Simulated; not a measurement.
# AlCP (triplet): PBE, BLYP, r2SCAN, B97M-V, PBE0, B3LYP over vertical spin and charge gaps, def2-QZVPP

Aim: run AlCP (triplet) with these functionals over vertical spin and charge gaps, and hold them against the top wave-function level at the same points.

Computed with an electronic-structure code, Gaussian basis. Level: def2-QZVPP, all electrons in the functionals.

Plan: PBE, BLYP, r2SCAN, B97M-V, PBE0, B3LYP, at charge 0, triplet; charge 0, singlet; charge 0, quintet; charge 1, doublet; charge 1, quartet.

2 further runs of the same task are left out: 2 set aside as unsound or not needed.

## Step 1: The system

The geometry is a PBE0/def2-TZVP stationary point (not a proven minimum).

3 atoms, charge 0, spin multiplicity 3.

Atoms are counted from 1 here; the program's logs count them from 0.

Bond lengths: Al1–C2 1.848 Å, C2–P3 1.569 Å. Angles: Al1–C2–P3 180.0°.

As a file:

```xyz
3

Al    0.00000    0.00000    1.75477
C     0.00000    0.00000   -0.09293
P     0.00000    0.00000   -1.66183
```

No dispersion term is added; B97M-V holds VV10 nonlocal correlation. B3LYP takes the VWN-RPA correlation.

The geometry shown and the zero of energy belong to the point charge 0, triplet. The yardstick, UCCSD(T), and other wave-function levels (R restricted, U unrestricted, valence and pair active spaces) come from earlier runs.

## Step 2: PBE, charge 0, triplet

Input file in.yaml:

```yaml
crystal:
  periodic: [false, false, false]
  atoms:
    - {symbol: Al, position_ang: [0.000000, 0.000000, 1.754767]}
    - {symbol: C, position_ang: [0.000000, 0.000000, -0.092933]}
    - {symbol: P, position_ang: [0.000000, 0.000000, -1.661833]}
basis:
  gaussian: {orbitals: "def2-QZVPP.json"}
magnetization: {spin_polarized: true, initial_magnetization: 2}
hamiltonian: {xc: {name: PBE}}
output: {orbitals: {seedname: orbitals}}
```

Started as:

```sh
> dft run in.yaml --threads 1 --pin off --events-out ev --progress --plain --max-ram 2393MiB
```

Log, shortened:

```text
Functional definition: PBE
  name "PBE"
  cite "Perdew, Burke & Ernzerhof, Phys. Rev. Lett. 77, 3865 (1996) doi:10.1103/PhysRevLett.77.3865"
  parent pbe
[...]
855 factors; their error is unknown
[...]
mean field -16910.93820829 eV, -621.4655165090 hartree, gradient 3.5e-5 eV, S^2 2.006688; 6 other end points of the search recorded, 0 dependent functions left out
reference -16910.93824945 eV, -621.4655180216 hartree; 18, 16 occupied and 179, 181 virtual orbitals, 855 factors
Total energy: -16910.93824945 eV, -621.4655180216 hartree
```

Run time: 15 s. Hardware: 1 thread of Intel Xeon 6975P-C, shared host; peak memory 0.48 GiB.

From the report: ⟨S²⟩ of the determinant 2.007 (pure triplet: 2.00).

## Step 3: PBE, charge 0, singlet

Edit in.yaml of step 2 so:

```diff
@@ -8,3 +8,3 @@
   gaussian: {orbitals: "def2-QZVPP.json"}
-magnetization: {spin_polarized: true, initial_magnetization: 2}
+magnetization: {spin_polarized: true, initial_magnetization: 0}
 hamiltonian: {xc: {name: PBE}}
```

Same command.

Log, shortened:

```text
Functional definition: PBE
  name "PBE"
  cite "Perdew, Burke & Ernzerhof, Phys. Rev. Lett. 77, 3865 (1996) doi:10.1103/PhysRevLett.77.3865"
  parent pbe
[...]
855 factors; their error is unknown
[...]
mean field -16912.50993608 eV, -621.5232764401 hartree, gradient 2.3e-5 eV, S^2 0.000000; 5 other end points of the search recorded, 0 dependent functions left out
reference -16912.50997026 eV, -621.5232776959 hartree; 17, 17 occupied and 180, 180 virtual orbitals, 855 factors
Total energy: -16912.50997026 eV, -621.5232776959 hartree
```

Wall time 8 s (1 thread of Intel Xeon 6975P-C, shared host); peak memory 0.42 GiB.

From the report: ⟨S²⟩ of the determinant 0.000 (pure singlet: 0.00).

From charge 0, triplet: -1.572 eV.

## Step 4: PBE, charge 0, quintet

Edit in.yaml of step 3 so:

```diff
@@ -8,3 +8,3 @@
   gaussian: {orbitals: "def2-QZVPP.json"}
-magnetization: {spin_polarized: true, initial_magnetization: 0}
+magnetization: {spin_polarized: true, initial_magnetization: 4}
 hamiltonian: {xc: {name: PBE}}
```

The command is unchanged.

Log, shortened:

```text
Functional definition: PBE
  name "PBE"
  cite "Perdew, Burke & Ernzerhof, Phys. Rev. Lett. 77, 3865 (1996) doi:10.1103/PhysRevLett.77.3865"
  parent pbe
[...]
855 factors; their error is unknown
[...]
mean field -16908.15715562 eV, -621.3633147085 hartree, gradient 5.9e-5 eV, S^2 6.007594; 6 other end points of the search recorded, 0 dependent functions left out
reference -16908.15719833 eV, -621.3633162782 hartree; 19, 15 occupied and 178, 182 virtual orbitals, 855 factors
Total energy: -16908.15719833 eV, -621.3633162782 hartree
```

Run time: 19 s. Hardware: 1 thread of Intel Xeon 6975P-C, shared host; peak memory 0.49 GiB.

From the report: ⟨S²⟩ of the determinant 6.008 (pure quintet: 6.00).

From charge 0, triplet: +2.781 eV.

## Step 5: PBE, charge 1, doublet

Edit in.yaml of step 4 so:

```diff
@@ -8,3 +8,4 @@
   gaussian: {orbitals: "def2-QZVPP.json"}
-magnetization: {spin_polarized: true, initial_magnetization: 4}
+total_charge: 1
+magnetization: {spin_polarized: true, initial_magnetization: 1}
 hamiltonian: {xc: {name: PBE}}
```

Launched as before.

Log, shortened:

```text
Functional definition: PBE
  name "PBE"
  cite "Perdew, Burke & Ernzerhof, Phys. Rev. Lett. 77, 3865 (1996) doi:10.1103/PhysRevLett.77.3865"
  parent pbe
[...]
855 factors; their error is unknown
[...]
mean field -16904.56956867 eV, -621.2314733198 hartree, gradient 3.3e-5 eV, S^2 0.754485; 5 other end points of the search recorded, 0 dependent functions left out
reference -16904.56960991 eV, -621.2314748354 hartree; 17, 16 occupied and 180, 181 virtual orbitals, 855 factors
Total energy: -16904.56960991 eV, -621.2314748354 hartree
```

It took 12 s on 1 thread of Intel Xeon 6975P-C, shared host; peak memory 0.42 GiB.

From the report: ⟨S²⟩ of the determinant 0.754 (pure doublet: 0.75).

From charge 0, triplet: +6.369 eV.

## Step 6: PBE, charge 1, quartet

Edit in.yaml of step 5 so:

```diff
@@ -9,3 +9,3 @@
 total_charge: 1
-magnetization: {spin_polarized: true, initial_magnetization: 1}
+magnetization: {spin_polarized: true, initial_magnetization: 3}
 hamiltonian: {xc: {name: PBE}}
```

Launched as before.

Log, shortened:

```text
Functional definition: PBE
  name "PBE"
  cite "Perdew, Burke & Ernzerhof, Phys. Rev. Lett. 77, 3865 (1996) doi:10.1103/PhysRevLett.77.3865"
  parent pbe
[...]
855 factors; their error is unknown
[...]
mean field -16901.63383923 eV, -621.1235872529 hartree, gradient 6.9e-5 eV, S^2 3.757227; 10 other end points of the search recorded, 0 dependent functions left out
reference -16901.63388466 eV, -621.1235889222 hartree; 18, 15 occupied and 179, 182 virtual orbitals, 855 factors
Total energy: -16901.63388466 eV, -621.1235889222 hartree
```

Run time: 18 s. Hardware: 1 thread of Intel Xeon 6975P-C, shared host; peak memory 0.48 GiB.

From the report: ⟨S²⟩ of the determinant 3.757 (pure quartet: 3.75).

From charge 0, triplet: +9.304 eV.

## Step 7: BLYP, charge 0, triplet

Edit in.yaml of step 6 so:

```diff
@@ -8,5 +8,3 @@
   gaussian: {orbitals: "def2-QZVPP.json"}
-total_charge: 1
-magnetization: {spin_polarized: true, initial_magnetization: 3}
-hamiltonian: {xc: {name: PBE}}
-output: {orbitals: {seedname: orbitals}}
+magnetization: {spin_polarized: true, initial_magnetization: 2}
+hamiltonian: {xc: {name: BLYP}}
```

Launched as before.

Log, shortened:

```text
Functional definition: BLYP
  name "BLYP"
  cite "Becke, Phys. Rev. A 38, 3098 (1988) doi:10.1103/PhysRevA.38.3098"
  cite "Lee, Yang & Parr, Phys. Rev. B 37, 785 (1988) doi:10.1103/PhysRevB.37.785"
[...]
855 factors; their error is unknown
[...]
mean field -16920.24502374 eV, -621.8075356685 hartree, gradient 1.9e-5 eV, S^2 2.004885; 8 other end points of the search recorded, 0 dependent functions left out
reference -16920.24529700 eV, -621.8075457107 hartree; 18, 16 occupied and 179, 181 virtual orbitals, 855 factors
Total energy: -16920.24529700 eV, -621.8075457107 hartree
```

It took 17 s on 1 thread of Intel Xeon 6975P-C, shared host; peak memory 0.48 GiB.

From the report: ⟨S²⟩ of the determinant 2.005 (pure triplet: 2.00).

## Step 8: BLYP, charge 0, singlet

Edit in.yaml of step 7 so:

```diff
@@ -8,3 +8,3 @@
   gaussian: {orbitals: "def2-QZVPP.json"}
-magnetization: {spin_polarized: true, initial_magnetization: 2}
+magnetization: {spin_polarized: true, initial_magnetization: 0}
 hamiltonian: {xc: {name: BLYP}}
```

The command is unchanged.

Log, shortened:

```text
Functional definition: BLYP
  name "BLYP"
  cite "Becke, Phys. Rev. A 38, 3098 (1988) doi:10.1103/PhysRevA.38.3098"
  cite "Lee, Yang & Parr, Phys. Rev. B 37, 785 (1988) doi:10.1103/PhysRevB.37.785"
[...]
855 factors; their error is unknown
[...]
mean field -16922.01690549 eV, -621.8726511217 hartree, gradient 2.1e-5 eV, S^2 0.000000; 5 other end points of the search recorded, 0 dependent functions left out
reference -16922.01717431 eV, -621.8726610005 hartree; 17, 17 occupied and 180, 180 virtual orbitals, 855 factors
Total energy: -16922.01717431 eV, -621.8726610005 hartree
```

Run time: 12 s. Hardware: 1 thread of Intel Xeon 6975P-C, shared host; peak memory 0.42 GiB.

From the report: ⟨S²⟩ of the determinant 0.000 (pure singlet: 0.00).

From charge 0, triplet: -1.772 eV.

## Step 9: BLYP, charge 0, quintet

Edit in.yaml of step 8 so:

```diff
@@ -8,3 +8,3 @@
   gaussian: {orbitals: "def2-QZVPP.json"}
-magnetization: {spin_polarized: true, initial_magnetization: 0}
+magnetization: {spin_polarized: true, initial_magnetization: 4}
 hamiltonian: {xc: {name: BLYP}}
```

Same command.

Log, shortened:

```text
Functional definition: BLYP
  name "BLYP"
  cite "Becke, Phys. Rev. A 38, 3098 (1988) doi:10.1103/PhysRevA.38.3098"
  cite "Lee, Yang & Parr, Phys. Rev. B 37, 785 (1988) doi:10.1103/PhysRevB.37.785"
[...]
855 factors; their error is unknown
[...]
mean field -16917.35385424 eV, -621.7012871491 hartree, gradient 8.9e-6 eV, S^2 6.005725; 8 other end points of the search recorded, 0 dependent functions left out
reference -16917.35412853 eV, -621.7012972291 hartree; 19, 15 occupied and 178, 182 virtual orbitals, 855 factors
Total energy: -16917.35412853 eV, -621.7012972291 hartree
```

Wall time 19 s (1 thread of Intel Xeon 6975P-C, shared host); peak memory 0.48 GiB.

From the report: ⟨S²⟩ of the determinant 6.006 (pure quintet: 6.00).

From charge 0, triplet: +2.891 eV.

## Step 10: BLYP, charge 1, doublet

Edit in.yaml of step 9 so:

```diff
@@ -8,3 +8,4 @@
   gaussian: {orbitals: "def2-QZVPP.json"}
-magnetization: {spin_polarized: true, initial_magnetization: 4}
+total_charge: 1
+magnetization: {spin_polarized: true, initial_magnetization: 1}
 hamiltonian: {xc: {name: BLYP}}
```

Launched as before.

Log, shortened:

```text
Functional definition: BLYP
  name "BLYP"
  cite "Becke, Phys. Rev. A 38, 3098 (1988) doi:10.1103/PhysRevA.38.3098"
  cite "Lee, Yang & Parr, Phys. Rev. B 37, 785 (1988) doi:10.1103/PhysRevB.37.785"
[...]
855 factors; their error is unknown
[...]
mean field -16914.13489037 eV, -621.5829924085 hartree, gradient 6.3e-5 eV, S^2 0.753433; 5 other end points of the search recorded, 0 dependent functions left out
reference -16914.13517658 eV, -621.5830029265 hartree; 17, 16 occupied and 180, 181 virtual orbitals, 855 factors
Total energy: -16914.13517658 eV, -621.5830029265 hartree
```

It took 15 s on 1 thread of Intel Xeon 6975P-C, shared host; peak memory 0.45 GiB.

From the report: ⟨S²⟩ of the determinant 0.753 (pure doublet: 0.75).

From charge 0, triplet: +6.110 eV.

## Step 11: BLYP, charge 1, quartet

Edit in.yaml of step 10 so:

```diff
@@ -9,3 +9,3 @@
 total_charge: 1
-magnetization: {spin_polarized: true, initial_magnetization: 1}
+magnetization: {spin_polarized: true, initial_magnetization: 3}
 hamiltonian: {xc: {name: BLYP}}
```

Same command.

Log, shortened:

```text
Functional definition: BLYP
  name "BLYP"
  cite "Becke, Phys. Rev. A 38, 3098 (1988) doi:10.1103/PhysRevA.38.3098"
  cite "Lee, Yang & Parr, Phys. Rev. B 37, 785 (1988) doi:10.1103/PhysRevB.37.785"
[...]
855 factors; their error is unknown
[...]
mean field -16911.11299694 eV, -621.4719398735 hartree, gradient 5.7e-5 eV, S^2 3.755946; 12 other end points of the search recorded, 0 dependent functions left out
reference -16911.11328755 eV, -621.4719505533 hartree; 18, 15 occupied and 179, 182 virtual orbitals, 855 factors
Total energy: -16911.11328755 eV, -621.4719505533 hartree
```

It took 21 s on 1 thread of Intel Xeon 6975P-C, shared host; peak memory 0.48 GiB.

From the report: ⟨S²⟩ of the determinant 3.756 (pure quartet: 3.75).

From charge 0, triplet: +9.132 eV.

## Step 12: r2SCAN, charge 0, triplet

Edit in.yaml of step 11 so:

```diff
@@ -8,4 +8,3 @@
   gaussian: {orbitals: "def2-QZVPP.json"}
-total_charge: 1
-magnetization: {spin_polarized: true, initial_magnetization: 3}
-hamiltonian: {xc: {name: BLYP}}
+magnetization: {spin_polarized: true, initial_magnetization: 2}
+hamiltonian: {xc: {name: r2SCAN}}
```

The command is unchanged.

Log, shortened:

```text
Functional definition: r2SCAN
  name "r2SCAN"
  cite "Furness, Kaplan, Ning, Perdew & Sun, J. Phys. Chem. Lett. 11, 8208 (2020) doi:10.1021/acs.jpclett.0c02405"
  cite "Furness, Kaplan, Ning, Perdew & Sun, J. Phys. Chem. Lett. 11, 9248 (2020) doi:10.1021/acs.jpclett.0c03077"
  parent r2scan
[...]
855 factors; their error is unknown
[...]
mean field -16918.06449948 eV, -621.7274028800 hartree, gradient 6.1e-5 eV, S^2 2.015044; 4 other end points of the search recorded, 0 dependent functions left out
reference -16918.06451989 eV, -621.7274036300 hartree; 18, 16 occupied and 179, 181 virtual orbitals, 855 factors
Total energy: -16918.06451989 eV, -621.7274036300 hartree
```

It took 26 s on 1 thread of Intel Xeon 6975P-C, shared host; peak memory 0.51 GiB.

From the report: ⟨S²⟩ of the determinant 2.015 (pure triplet: 2.00).

## Step 13: r2SCAN, charge 0, singlet

Edit in.yaml of step 12 so:

```diff
@@ -8,3 +8,3 @@
   gaussian: {orbitals: "def2-QZVPP.json"}
-magnetization: {spin_polarized: true, initial_magnetization: 2}
+magnetization: {spin_polarized: true, initial_magnetization: 0}
 hamiltonian: {xc: {name: r2SCAN}}
```

The command is unchanged.

Log, shortened:

```text
Functional definition: r2SCAN
  name "r2SCAN"
  cite "Furness, Kaplan, Ning, Perdew & Sun, J. Phys. Chem. Lett. 11, 8208 (2020) doi:10.1021/acs.jpclett.0c02405"
  cite "Furness, Kaplan, Ning, Perdew & Sun, J. Phys. Chem. Lett. 11, 9248 (2020) doi:10.1021/acs.jpclett.0c03077"
  parent r2scan
[...]
855 factors; their error is unknown
[...]
mean field -16919.45555338 eV, -621.7785231680 hartree, gradient 4.3e-6 eV, S^2 0.000000; 5 other end points of the search recorded, 0 dependent functions left out
reference -16919.45556983 eV, -621.7785237722 hartree; 17, 17 occupied and 180, 180 virtual orbitals, 855 factors
Total energy: -16919.45556983 eV, -621.7785237722 hartree
```

Wall time 22 s (1 thread of Intel Xeon 6975P-C, shared host); peak memory 0.51 GiB.

From the report: ⟨S²⟩ of the determinant 0.000 (pure singlet: 0.00).

From charge 0, triplet: -1.391 eV.

## Step 14: r2SCAN, charge 0, quintet

Edit in.yaml of step 13 so:

```diff
@@ -8,3 +8,3 @@
   gaussian: {orbitals: "def2-QZVPP.json"}
-magnetization: {spin_polarized: true, initial_magnetization: 0}
+magnetization: {spin_polarized: true, initial_magnetization: 4}
 hamiltonian: {xc: {name: r2SCAN}}
```

Same command.

Log, shortened:

```text
Functional definition: r2SCAN
  name "r2SCAN"
  cite "Furness, Kaplan, Ning, Perdew & Sun, J. Phys. Chem. Lett. 11, 8208 (2020) doi:10.1021/acs.jpclett.0c02405"
  cite "Furness, Kaplan, Ning, Perdew & Sun, J. Phys. Chem. Lett. 11, 9248 (2020) doi:10.1021/acs.jpclett.0c03077"
  parent r2scan
[...]
855 factors; their error is unknown
[...]
mean field -16915.47434478 eV, -621.6322164502 hartree, gradient 4.2e-5 eV, S^2 6.018371; 4 other end points of the search recorded, 0 dependent functions left out
reference -16915.47436565 eV, -621.6322172173 hartree; 19, 15 occupied and 178, 182 virtual orbitals, 855 factors
Total energy: -16915.47436565 eV, -621.6322172173 hartree
```

It took 23 s on 1 thread of Intel Xeon 6975P-C, shared host; peak memory 0.5 GiB.

From the report: ⟨S²⟩ of the determinant 6.018 (pure quintet: 6.00).

From charge 0, triplet: +2.590 eV.

## Step 15: r2SCAN, charge 1, doublet

Edit in.yaml of step 14 so:

```diff
@@ -8,3 +8,4 @@
   gaussian: {orbitals: "def2-QZVPP.json"}
-magnetization: {spin_polarized: true, initial_magnetization: 4}
+total_charge: 1
+magnetization: {spin_polarized: true, initial_magnetization: 1}
 hamiltonian: {xc: {name: r2SCAN}}
```

Launched as before.

Log, shortened:

```text
Functional definition: r2SCAN
  name "r2SCAN"
  cite "Furness, Kaplan, Ning, Perdew & Sun, J. Phys. Chem. Lett. 11, 8208 (2020) doi:10.1021/acs.jpclett.0c02405"
  cite "Furness, Kaplan, Ning, Perdew & Sun, J. Phys. Chem. Lett. 11, 9248 (2020) doi:10.1021/acs.jpclett.0c03077"
  parent r2scan
[...]
855 factors; their error is unknown
[...]
mean field -16911.59833854 eV, -621.4897758482 hartree, gradient 4.8e-5 eV, S^2 0.758950; 4 other end points of the search recorded, 0 dependent functions left out
reference -16911.59835416 eV, -621.4897764223 hartree; 17, 16 occupied and 180, 181 virtual orbitals, 855 factors
Total energy: -16911.59835416 eV, -621.4897764223 hartree
```

It took 21 s on 1 thread of Intel Xeon 6975P-C, shared host; peak memory 0.5 GiB.

From the report: ⟨S²⟩ of the determinant 0.759 (pure doublet: 0.75).

From charge 0, triplet: +6.466 eV.

## Step 16: r2SCAN, charge 1, quartet

Edit in.yaml of step 15 so:

```diff
@@ -9,3 +9,3 @@
 total_charge: 1
-magnetization: {spin_polarized: true, initial_magnetization: 1}
+magnetization: {spin_polarized: true, initial_magnetization: 3}
 hamiltonian: {xc: {name: r2SCAN}}
```

Same command.

Log, shortened:

```text
Functional definition: r2SCAN
  name "r2SCAN"
  cite "Furness, Kaplan, Ning, Perdew & Sun, J. Phys. Chem. Lett. 11, 8208 (2020) doi:10.1021/acs.jpclett.0c02405"
  cite "Furness, Kaplan, Ning, Perdew & Sun, J. Phys. Chem. Lett. 11, 9248 (2020) doi:10.1021/acs.jpclett.0c03077"
  parent r2scan
[...]
855 factors; their error is unknown
[...]
mean field -16908.89915280 eV, -621.3905826019 hartree, gradient 6.0e-6 eV, S^2 3.765021; 9 other end points of the search recorded, 0 dependent functions left out
reference -16908.89916990 eV, -621.3905832304 hartree; 18, 15 occupied and 179, 182 virtual orbitals, 855 factors
Total energy: -16908.89916990 eV, -621.3905832304 hartree
```

It took 34 s on 1 thread of Intel Xeon 6975P-C, shared host; peak memory 0.51 GiB.

From the report: ⟨S²⟩ of the determinant 3.765 (pure quartet: 3.75).

From charge 0, triplet: +9.165 eV.

## Step 17: B97M-V, charge 0, triplet

Edit in.yaml of step 16 so:

```diff
@@ -8,4 +8,3 @@
   gaussian: {orbitals: "def2-QZVPP.json"}
-total_charge: 1
-magnetization: {spin_polarized: true, initial_magnetization: 3}
-hamiltonian: {xc: {name: r2SCAN}}
+magnetization: {spin_polarized: true, initial_magnetization: 2}
+hamiltonian: {xc: {name: B97M-V}}
```

Same command.

Log, shortened:

```text
Functional definition: B97M-V
  name "B97M-V"
  cite "Mardirossian & Head-Gordon, J. Chem. Phys. 142, 074111 (2015) doi:10.1063/1.4907719"
  cite "Becke, J. Chem. Phys. 107, 8554 (1997) doi:10.1063/1.475007"
  cite "Vydrov & Van Voorhis, J. Chem. Phys. 133, 244103 (2010) doi:10.1063/1.3521275"
  # Of w^i u^j: cxij and so on, Table III.
[...]
  gx(w, u) = cx00 + cx01*u + cx02*u^2 + (cx10 + cx11*u)*w
[...]
  gos(w, u) = cos00 + cos01*u + cos03*u^3 + cos10*w + cos32*w^3*u^2
[...]
      + integral(e_c_pw_mod_opposite_spin*gos(b97_w_opposite, b97_u_opposite)) + vv10(b, c)
855 factors; their error is unknown
[...]
mean field -16916.00582768 eV, -621.6517480868 hartree, gradient 8.2e-5 eV, S^2 2.007784; 8 other end points of the search recorded, 0 dependent functions left out
reference -16916.00588579 eV, -621.6517502221 hartree; 18, 16 occupied and 179, 181 virtual orbitals, 855 factors
Total energy: -16916.00588579 eV, -621.6517502221 hartree
```

Wall time 42 s (1 thread of Intel Xeon 6975P-C, shared host); peak memory 0.6 GiB.

From the report: ⟨S²⟩ of the determinant 2.008 (pure triplet: 2.00).

## Step 18: B97M-V, charge 0, singlet

Edit in.yaml of step 17 so:

```diff
@@ -8,3 +8,3 @@
   gaussian: {orbitals: "def2-QZVPP.json"}
-magnetization: {spin_polarized: true, initial_magnetization: 2}
+magnetization: {spin_polarized: true, initial_magnetization: 0}
 hamiltonian: {xc: {name: B97M-V}}
```

The command is unchanged.

Log, shortened:

```text
Functional definition: B97M-V
  name "B97M-V"
  cite "Mardirossian & Head-Gordon, J. Chem. Phys. 142, 074111 (2015) doi:10.1063/1.4907719"
  cite "Becke, J. Chem. Phys. 107, 8554 (1997) doi:10.1063/1.475007"
  cite "Vydrov & Van Voorhis, J. Chem. Phys. 133, 244103 (2010) doi:10.1063/1.3521275"
  # Of w^i u^j: cxij and so on, Table III.
[...]
  gx(w, u) = cx00 + cx01*u + cx02*u^2 + (cx10 + cx11*u)*w
[...]
  gos(w, u) = cos00 + cos01*u + cos03*u^3 + cos10*w + cos32*w^3*u^2
[...]
      + integral(e_c_pw_mod_opposite_spin*gos(b97_w_opposite, b97_u_opposite)) + vv10(b, c)
855 factors; their error is unknown
[...]
mean field -16917.78197528 eV, -621.7170203069 hartree, gradient 5.2e-5 eV, S^2 0.000000; 1 other end points of the search recorded, 0 dependent functions left out
reference -16917.78202484 eV, -621.7170221284 hartree; 17, 17 occupied and 180, 180 virtual orbitals, 855 factors
Total energy: -16917.78202484 eV, -621.7170221284 hartree
```

Run time: 13 s. Hardware: 1 thread of Intel Xeon 6975P-C, shared host; peak memory 0.37 GiB.

From the report: ⟨S²⟩ of the determinant 0.000 (pure singlet: 0.00).

From charge 0, triplet: -1.776 eV.

## Step 19: B97M-V, charge 0, quintet

Edit in.yaml of step 18 so:

```diff
@@ -8,3 +8,3 @@
   gaussian: {orbitals: "def2-QZVPP.json"}
-magnetization: {spin_polarized: true, initial_magnetization: 0}
+magnetization: {spin_polarized: true, initial_magnetization: 4}
 hamiltonian: {xc: {name: B97M-V}}
```

The command is unchanged.

Log, shortened:

```text
Functional definition: B97M-V
  name "B97M-V"
  cite "Mardirossian & Head-Gordon, J. Chem. Phys. 142, 074111 (2015) doi:10.1063/1.4907719"
  cite "Becke, J. Chem. Phys. 107, 8554 (1997) doi:10.1063/1.475007"
  cite "Vydrov & Van Voorhis, J. Chem. Phys. 133, 244103 (2010) doi:10.1063/1.3521275"
  # Of w^i u^j: cxij and so on, Table III.
[...]
  gx(w, u) = cx00 + cx01*u + cx02*u^2 + (cx10 + cx11*u)*w
[...]
  gos(w, u) = cos00 + cos01*u + cos03*u^3 + cos10*w + cos32*w^3*u^2
[...]
      + integral(e_c_pw_mod_opposite_spin*gos(b97_w_opposite, b97_u_opposite)) + vv10(b, c)
855 factors; their error is unknown
[...]
mean field -16913.35312585 eV, -621.5542630926 hartree, gradient 6.8e-5 eV, S^2 6.010687; 7 other end points of the search recorded, 0 dependent functions left out
reference -16913.35318504 eV, -621.5542652676 hartree; 19, 15 occupied and 178, 182 virtual orbitals, 855 factors
Total energy: -16913.35318504 eV, -621.5542652676 hartree
```

It took 42 s on 1 thread of Intel Xeon 6975P-C, shared host; peak memory 0.61 GiB.

From the report: ⟨S²⟩ of the determinant 6.011 (pure quintet: 6.00).

From charge 0, triplet: +2.653 eV.

(Part 1 of 2 ends here.)
